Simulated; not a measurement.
With PBE (plane waves, PAW), ScRu in the CsCl type structure (Pm-3m) relaxes to a = 3.211 Å. Against the elements it lies at -0.51 eV/atom, with no fitted shifts.

Electronic character: metallic (no gap).

Measured, for comparison: ΔH_f (eV/atom) -0.46 [room temperature; 298 K; as given in Amanda Wang, Ryan Kingsbury, Matthew McDermott et al., Scientific Reports (2021), doi:10.1038/s41598-021-94550-5] against -0.51. The calculation is for a static lattice.

The first step of the workflow began from a Materials Project structure, measured or hypothetical; the Crystallography Open Database files this formula in space group No. 221, but the cells were not matched. Its standing as an ambient phase is unchecked. The cell was relaxed with PBE under the symmetry of its start; its stability against distortions is not shown here. No spin polarisation was allowed. The references are the lowest solids computed at this level, not always the standard phases. Scalar-relativistic: spin–orbit coupling is off unless named, which matters more the heavier the elements.

Potentials: the later of the program's two PAW sets.
